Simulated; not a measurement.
Property card for KI

KI:
```yaml
crystal:
  lattice:
    - [0.00000, 3.50320, 3.50320]
    - [3.50320, 0.00000, 3.50320]
    - [3.50320, 3.50320, 0.00000]
  atoms:
    - { symbol: K, position: [0.00000, 0.00000, 0.00000] }
    - { symbol: I, position: [0.50000, 0.50000, 0.50000] }
```

Space group Fm-3m (No. 225), rock salt; conventional cell a = b = c = 7.0064 Å, α = β = γ = 90.00°.

Method: PBEsol in a plane-wave PAW code. Geometry: relaxed at this level of theory. Other levels are named where they apply.

Cell and energy:

```json
{
  "volume_per_atom": "42.99 Å³",
  "density": "3.21 g/cm³",
  "Formation energy from the elements (no fitted shifts)": "-1.47 eV/atom"
}
```

Electronic structure:

```json
{
 "band_gap": "3.87 eV (direct)",
 "valence_band_maximum": "at Γ",
 "conduction_band_minimum": "at Γ",
 "electron_effective_mass": "0.32 mₑ (isotropic)",
 "Electron effective mass with spin–orbit coupling": "0.32 mₑ (isotropic)",
 "Hole effective mass, band 1 of 3 at the edge": "2.5 along [100], 2.5 along [110], 2.3 along [111] (mₑ)",
 "Hole effective mass, band 2 of 3 at the edge": "2.5 along [100], 2.2 along [110], 2.3 along [111] (mₑ)",
 "Hole effective mass, band 3 of 3 at the edge": "0.44 along [100], 0.45 along [110], 0.45 along [111] (mₑ)",
 "Hole effective mass with spin–orbit coupling, band 1 of 2 at the edge": "2.2 along [100], 2.1 along [110], 2.1 along [111] (mₑ)",
 "Hole effective mass with spin–orbit coupling, band 2 of 2 at the edge": "0.53 along [100], 0.54 along [110], 0.54 along [111] (mₑ)",
 "HSE06 gap on the PBEsol cell": "5.03 eV",
 "Gap with spin–orbit coupling": "3.55 eV"
}
```

Mechanics:

```json
{
  "Bulk modulus (Birch–Murnaghan fit)": "12.2 GPa",
  "Pressure derivative B′": "5.0",
  "Elastic constants (relaxed ions, GPa)": "C11 = 29.7, C12 = 3.5, C44 = 3.5",
  "mechanical_stability": "stable (all eigenvalues of C positive)",
  "hill_bulk_and_shear_moduli": "12.2 and 6.1 GPa",
  "Young's modulus": "15.8 GPa",
  "Poisson's ratio": "0.28",
  "debye_temperature_from_the_elastic_constants": "131 K"
}
```

Dielectric response:

```json
{
  "Electronic dielectric constant ε∞ (DFPT)": "2.95",
  "Born charges (a third of the trace)": "K +1.13, I -1.13 e"
}
```

Measured values beside these (the calculation is for a static lattice, so differences also hold thermal and zero-point effects unless the basis says static lattice):

| quantity | measured | PBEsol | basis and source |
|---|---|---|---|
| gap (eV) | 6.10 | 3.87 (3.55 with spin–orbit coupling); HSE06 5.03 | temperature not stated; as given in arXiv:cond-mat/9809176 |
| B₀ (GPa) | 12.7 | 12.2 | 0 K or low temperature; 4 K; as given in Klaus Doll, Hermann Stoll, Physical review. B, Condensed matter (1998), arXiv:cond-mat/9801031 |
| ε∞ | 2.65 | 2.95 | room temperature; 297 K; as given in H. H. Li, Journal of Physical and Chemical Reference Data (1976), doi:10.1063/1.555536 |
| K_Hill (GPa) | 12.2 | 12.2 | temperature not stated; as given in Cormac Toher, Corey Oses, Jose J. Plata et al., Physical Review Materials (2017), arXiv:1611.05714 |
| G_Hill (GPa) | 6.0 | 6.1 | temperature not stated; as given in Cormac Toher, Corey Oses, Jose J. Plata et al., Physical Review Materials (2017), arXiv:1611.05714 |
| C11 (GPa) | 27.6 | 29.7 | temperature not stated; as given in arXiv:1811.08464 |
| C12 (GPa) | 4.5 | 3.5 | temperature not stated; as given in arXiv:1811.08464 |
| C44 (GPa) | 3.7 | 3.5 | temperature not stated; as given in arXiv:1811.08464 |
| ΔH_f (eV/atom) | -1.70 | -1.47 | room temperature; 298 K; as given in Amanda Wang, Ryan Kingsbury, Matthew McDermott et al., Scientific Reports (2021), doi:10.1038/s41598-021-94550-5 |

The PBEsol relaxation kept the symmetry of its start. The references are the lowest solids computed at this level, not always the standard phases. Spin–orbit coupling is left out wherever it is not named.

Potentials: the later of the program's two PAW sets.
